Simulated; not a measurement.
According to the unnamed program at the PBE level (PAW), KCl in the rock salt structure (Fm-3m) relaxes to a = 6.382 Å. K has 6 nearest neighbours from 3.19 Å (octahedral); Cl has 6 nearest neighbours from 3.19 Å (octahedral). Its formation energy from the elements is -1.97 eV/atom, with no fitted shifts.

The Kohn–Sham gap is 5.05 eV (direct). The valence maximum lies at Γ and the conduction minimum at Γ.

Measured, for comparison: gap (eV) 8.50 [temperature not stated; as given in David Koller, Peter Blaha, Fabien Tran, Journal of Physics Condensed Matter (2013), arXiv:1304.4470] against 5.05; a (Å) 6.248 [0 K or low temperature; as given in Klaus Doll, Hermann Stoll, Physical review. B, Condensed matter (1997), arXiv:cond-mat/9707218] against 6.382; ΔH_f (eV/atom) -2.26 [room temperature; 298 K; as given in arXiv:1811.08952] against -1.97. The calculation is for a static lattice.

The cell was relaxed with PBE under the symmetry of its start. The references are the lowest solids computed at this level, not always the standard phases (solids in place of the gases).

Potentials: the later of the program's two PAW sets.
